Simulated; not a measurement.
Ni, first-principles data

Ni:
```
Ni
1.0
    0.00000     1.73898     1.73898
    1.73898     0.00000     1.73898
    1.73898     1.73898     0.00000
Ni
1
Direct
  0.00000   0.00000   0.00000
```
The run is spin-polarised; directions of the spins, atom by atom: ↑.

Space group Fm-3m (No. 225), fcc (Cu type); conventional cell a = 3.478 Å, b = 3.478 Å, c = 3.478 Å, α = 90.00°, β = 90.00°, γ = 90.00°.

Method: DFT-r²SCAN with PAW potentials. Structure relaxed to zero pressure with the same functional. Other levels are named where they apply.

Cell and energy:

| Quantity | Result |
|---|---|
| Volume per atom | 10.52 Å³ |
| Density | 9.27 g/cm³ |

Electronic structure:

| Item | Value |
|---|---|
| Electronic character | metallic (no gap) |
| Density of states at the Fermi level | 1.1 states/eV per atom (mean over ±0.08 eV) |

Magnetism:

| Quantity | Value |
|---|---|
| Magnetic order | ferromagnetic |
| Net moment | 0.75 μB per atom |

Mechanics:

| Item | Value |
|---|---|
| Bulk modulus (Birch–Murnaghan fit) | 216 GPa |
| Pressure derivative B′ | 4.7 |
| Elastic constants (relaxed ions, GPa) | C11 = 310, C12 = 173, C44 = 147 |
| Mechanical stability | stable (all eigenvalues of C positive) |
| Hill bulk and shear moduli | 219 and 108 GPa |
| Young's modulus | 278 GPa |
| Poisson's ratio | 0.29 |
| Debye temperature from the elastic constants | 517 K |

Measured values beside these (the calculation is for a static lattice, so differences also hold thermal and zero-point effects unless the basis says static lattice):

| quantity | measured | r²SCAN | basis and source |
|---|---|---|---|
| a (Å) | 3.508 | 3.478 | static lattice; 0 K; static lattice: zero-point anharmonic expansion removed; as given in Daniel Mejia-Rodriguez, S. B. Trickey, Physical review. B. (2018), arXiv:1807.09216 |
| B₀ (GPa) | 192 | 216 | static lattice; 0 K; 0 K value with the zero-point phonon effect removed; as given in Daniel Mejia-Rodriguez, S. B. Trickey, Physical review. B. (2018), arXiv:1807.09216 |
| C11 (GPa) | 261 | 310 | 0 K or low temperature; 0 K; low-temperature values given for 0 K; zero-point effects included; as given in Changle Li, Song Lu, Levente Vitos, Scripta Materialia (2021), arXiv:2102.01972 |
| C12 (GPa) | 151 | 173 | 0 K or low temperature; 0 K; low-temperature values given for 0 K; zero-point effects included; as given in Changle Li, Song Lu, Levente Vitos, Scripta Materialia (2021), arXiv:2102.01972 |
| C44 (GPa) | 132 | 147 | 0 K or low temperature; 0 K; low-temperature values given for 0 K; zero-point effects included; as given in Changle Li, Song Lu, Levente Vitos, Scripta Materialia (2021), arXiv:2102.01972 |

The r²SCAN relaxation kept the symmetry of its start. Magnetic state: ferromagnetic, chosen from 4 collinear starts compared on coarse meshes (ties went to the first, and starts can fall back to one state), not a proven ground state. Textbook magnetic order: ferromagnetic. Other orbital occupations within this spin state were not tried. For itinerant 3d metals, meta-GGAs of the SCAN family and hybrids are commonly reported to give too large moments. As this level gives no gap, shear constants depend on the k-mesh and smearing (Fermi–Dirac, 0.1 eV here).

Potentials: the later of the program's two PAW sets.
